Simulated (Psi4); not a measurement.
# C2H6O (ethanol) at BHLYP/cc-pVDZ

What is the vertical ionisation energy of C2H6O (ethanol) at BHLYP/cc-pVDZ? 

The results are computed with Psi4 1.11.

**Experimental background.**

The OH-stretch overtones were measured at 298 K on vapour in nitrogen at 654 torr, by broadband cavity-enhanced absorption at 1 nm resolution. The fifth overtone (6←0) has two bands, centred at 512.49 and 516.80 nm, and the sixth (7←0) has two at 450.88 and 454.84 nm [3]. The pairs may reflect the trans and gauche conformers. Anharmonicity places these levels roughly 15 to 20 % below the same multiples of the harmonic OH frequency.

In the binding-energy spectrum from electron momentum spectroscopy, the first ionisation band of the gas lies at 10.7 eV and is assigned to the highest occupied orbitals of both conformers [4]. At a resolution of about 1.2 eV it is a value for the conformer mixture, and cannot test the small difference between the two forms.

The lower modes come from ices, so they include a matrix shift of either sign. For ethanol diluted in CO ice at 15 K, infrared transmission gives the CC stretch at 884.7 cm⁻¹, the CH₃ rock at 1084.8 cm⁻¹ and a CH₃ symmetric deformation peak at 1372.1 cm⁻¹ [1].

A band at 1030 cm⁻¹, seen by reflection–absorption infrared spectroscopy at 10 K, is assigned to ν₁₁ of CH₃CH₂¹⁸OH formed in an ice of C₂H₂, ¹⁸O₂ and H [2]. It should be compared only with a calculation for the ¹⁸O species.

Most doubtful is a second peak in CO ice, at 1396.2 cm⁻¹, also tabulated as CH₃ symmetric deformation [1]; CH₂ wagging falls in the same region and may contribute.

Sources

[1] "Infrared spectra of complex organic molecules in astronomically relevant ice matrices. I. Acetaldehyde, ethanol, and dimethyl ether" (2017, arXiv:1712.04796)
[2] "Formation of complex molecules in translucent clouds: Acetaldehyde, vinyl alcohol, ketene, and ethanol via nonenergetic processing of C2H2 ice" (2020, arXiv:2002.06971)
[3] "Absorption cross-sections for the 5th and 6th vibrational overtones in a series of short chained alcohols using incoherent broadband cavity enhanced-absorption spectroscopy (IBBCEAS)" (2024, arXiv:2411.12695)
[4] "Hyperconjugative Effect on the Electronic Wavefunctions of Ethanol" (2008, arXiv:0808.4072)

This is context; the session makes no direct comparison.

## 1. The structure to begin with

C2H6O has 9 atoms, charge 0, and is taken as a singlet. As SMILES, `CCO`. The coordinates come from a PBE0-D4/def2-TZVP relaxation. This is one conformer, not always the lowest.

Bond lengths: C1–C2 1.513 Å, C2–O3 1.413 Å, C1–H4 1.093 Å, C1–H5 1.092 Å, C1–H6 1.095 Å, C2–H7 1.093 Å, C2–H8 1.099 Å, O3–H9 0.961 Å. Some angles: C1–C2–O3 112.9°, C1–C2–H7 110.3°, C1–C2–H8 110.2°, O3–C2–H7 105.5°, O3–C2–H8 110.8°, C2–C1–H4 110.8°, C2–C1–H5 110.6°, C2–C1–H6 111.1°, C2–O3–H9 108.2°, H7–C2–H8 107.0°.

## 2. Energy and forces at BHLYP/cc-pVDZ

File input.in:

```
memory 1600 mb

molecule system {
  0 1
  C     -0.536400     0.571600    -0.468400
  C      0.307400    -0.600000    -0.015300
  O      1.205500    -0.261400     1.021600
  H     -1.182000     0.285400    -1.302900
  H      0.097600     1.400900    -0.789000
  H     -1.181600     0.928100     0.340800
  H      0.932300    -0.956600    -0.837500
  H     -0.337800    -1.437600     0.285600
  H      0.695000     0.069600     1.765000
  units angstrom
  symmetry c1
}

set basis cc-pVDZ
set puream true
set e_convergence 1e-09
set d_convergence 1e-08
set scf_type pk
set dft_radial_points 99
set dft_spherical_points 590

energy_value, wavefunction = gradient("bhhlyp", return_wfn=True)
oeprop(wavefunction, "MAYER_INDICES", "MULLIKEN_CHARGES", "WIBERG_LOWDIN_INDICES")
```

Run with:

```console
$ psi4 input.in input.out -n 1
```

input.out:

```text
[...]
  Running in c1 symmetry.
[...]
  Nuclear repulsion =   81.967640095839926
[...]
  Multiplicity = 1
[...]
  Nalpha       = 13
  Nbeta        = 13
[...]
    Number of basis functions: 72
[...]
   @RKS iter   1:  -154.77436435621775   -3.99094e-01   8.31233e-03 DIIS/ADIIS
[...]
   @RKS iter  11:  -154.95105429488933   -1.19371e-12   2.88963e-09 DIIS
[...]
    Orbital Energies [Eh]
    ---------------------
    Doubly Occupied:
       1A    -19.676262     2A    -10.633946     3A    -10.584670
       4A     -1.149998     5A     -0.854420     6A     -0.713632
       7A     -0.574293     8A     -0.521249     9A     -0.503385
      10A     -0.446093    11A     -0.433222    12A     -0.386436
      13A     -0.336992
[...]
  @RKS Final Energy:  -154.95105429488933
   => Energetics <=
    Nuclear Repulsion Energy =             81.9676400958399256
    One-Electron Energy =                -372.1145286817632041
    Two-Electron Energy =                 146.4512271619814499
    DFT Exchange-Correlation Energy =     -11.2553928709474604
    Empirical Dispersion Energy =           0.0000000000000000
    VV10 Nonlocal Energy =                  0.0000000000000000
    Total Energy =                       -154.9510542948893317
[...]
 Multipole Moments:
 ------------------------------------------------------------------------------------
     Multipole            Electronic (a.u.)      Nuclear  (a.u.)        Total (a.u.)
 ------------------------------------------------------------------------------------
 L = 1.  Multiply by 2.5417464519 to convert [e a0] to [Debye]
 Dipole X            :          2.1806175           -2.8109399           -0.6303224
 Dipole Y            :         -0.6969710            0.7876083            0.0906373
 Dipole Z            :          1.7484203           -1.7214091            0.0270112
 Magnitude           :                                                    0.6373782
[...]
  -Total Gradient:
     Atom            X                  Y                   Z
    ------   -----------------  -----------------  -----------------
       1       -0.000580863894     0.001069337439     0.000361624333
       2       -0.002684660651    -0.001084851491    -0.004425565200
       3        0.004458223129    -0.001240694742    -0.000124936268
       4        0.000690486519     0.000111572421     0.000753663643
       5       -0.000658839659    -0.000862331517     0.000000454006
       6        0.000533243703    -0.000440396242    -0.000910368956
       7       -0.000149749414     0.000219339011     0.000348496670
       8        0.000400874029     0.000333854885     0.000213387129
       9       -0.002010633515     0.001894232643     0.003783370445
[...]
  Mulliken Charges: (a.u.)
   Center  Symbol    Alpha    Beta     Spin     Total
       1     C     3.03459  3.03459  0.00000 -0.06919
       2     C     2.93572  2.93572  0.00000  0.12857
       3     O     4.15675  4.15675  0.00000 -0.31350
       4     H     0.48854  0.48854  0.00000  0.02291
       5     H     0.48176  0.48176  0.00000  0.03648
       6     H     0.49112  0.49112  0.00000  0.01776
       7     H     0.48564  0.48564  0.00000  0.02872
       8     H     0.49665  0.49665  0.00000  0.00670
       9     H     0.42923  0.42923  0.00000  0.14154
   Total alpha = 13.00000, Total beta = 13.00000, Total charge =  0.00000
[...]
```

Run time: 15 s. Hardware: 1 thread of Intel Xeon 6975P-C (Granite Rapids), shared host; peak memory 0.82 GiB.

## 3. The doublet cation: a single-point energy at UBHLYP/cc-pVDZ

File job.in:

```
memory 1600 MB

molecule molecule1 {
  1 2
  C
  C 1 1.513256
  O 2 1.412938 1 112.86893
  H 1 1.093206 2 110.80383 3 177.17541
  H 1 1.092007 4 108.51623 2 121.63516
  H 1 1.094614 5 108.17471 4 -116.39686
  H 2 1.092555 3 105.48159 1 120.45205
  H 2 1.099271 7 107.03765 3 -118.02958
  H 3 0.960633 2 108.22183 7 179.28791
  units angstrom
  symmetry c1
}

set globals {
  basis                cc-pVDZ
  reference            uks
  puream               true
  e_convergence        1e-09
  d_convergence        1e-08
  scf_type             pk
  dft_radial_points    99
  dft_spherical_points 590
  maxiter              200
}

energy_value = energy('bhhlyp')
print_variables()
```

Run with:

```console
$ psi4 -i job.in -o job.out -n 1
```

job.out:

```text
[...]
  Running in c1 symmetry.
[...]
  Nuclear repulsion =   81.967654430187395
[...]
  Multiplicity = 2
[...]
  Nalpha       = 13
  Nbeta        = 12
[...]
    Number of basis functions: 72
[...]
   @UKS iter   1:  -154.46992617240451   -9.46544e-02   5.65430e-03 DIIS/ADIIS
[...]
   @UKS iter  17:  -154.57146399412912   -5.65592e-12   7.21279e-09 DIIS
[...]
   @S^2 Observed:                7.566814456E-01
[...]
    Orbital Energies [Eh]
    ---------------------
    Alpha Occupied:
       1A    -20.136067     2A    -10.920686     3A    -10.825862
       4A     -1.573006     5A     -1.137328     6A     -1.012674
       7A     -0.918083     8A     -0.873250     9A     -0.840236
      10A     -0.747780    11A     -0.693943    12A     -0.677543
      13A     -0.651174
    Alpha Virtual:
      14A     -0.157573    15A     -0.086024    16A     -0.056449
      17A     -0.050909    18A     -0.021725    19A      0.000173
      20A      0.000921    21A      0.053562    22A      0.242306
      23A      0.259858    24A      0.280416    25A      0.305133
[...]
  @UKS Final Energy:  -154.57146399412912
   => Energetics <=
    Nuclear Repulsion Energy =             81.9676544301873946
    One-Electron Energy =                -364.1514639896861354
    Two-Electron Energy =                 138.6643386103249895
    DFT Exchange-Correlation Energy =     -11.0519930449553669
    Empirical Dispersion Energy =           0.0000000000000000
    VV10 Nonlocal Energy =                  0.0000000000000000
    Total Energy =                       -154.5714639941291182
[...]
 Multipole Moments:
 ------------------------------------------------------------------------------------
     Multipole            Electronic (a.u.)      Nuclear  (a.u.)        Total (a.u.)
 ------------------------------------------------------------------------------------
 L = 1.  Multiply by 2.5417464519 to convert [e a0] to [Debye]
 Dipole X            :          0.0276896            0.5960954            0.6237850
 Dipole Y            :         -2.0742017            1.9696436           -0.1045581
 Dipole Z            :          2.7939870           -2.6926061            0.1013808
 Magnitude           :                                                    0.6405608
[...]
```

It took 24 s on 1 thread of Intel Xeon 6975P-C (Granite Rapids), shared host; peak memory 0.82 GiB.

## 4. Outcome

At BHLYP/cc-pVDZ:

```
                                          quantity          value
                       singlet C2H6O: total energy  -154.95105 Eh
                      singlet C2H6O: dipole moment         1.62 D
                        singlet C2H6O: HOMO energy       -9.17 eV
                        singlet C2H6O: LUMO energy        2.56 eV
                      singlet C2H6O: HOMO–LUMO gap       11.73 eV
           singlet C2H6O: largest force on an atom     0.272 eV/Å
                      doublet cation: total energy  -154.57146 Eh
doublet cation: HOMO energy (highest over α and β)      -17.65 eV
 doublet cation: LUMO energy (lowest over α and β)      -11.53 eV
                              doublet cation: ⟨S²⟩          0.757
vertical ionisation energy (to the doublet cation)      10.329 eV
```

Removing an electron at fixed nuclei costs 10.33 eV (997 kJ/mol). The largest force (singlet C2H6O) is 0.27 eV/Å: the shape isn't a stationary point for this species at this level. The negative HOMO energy of the first species, 9.17 eV, lies 1.16 eV below that difference.
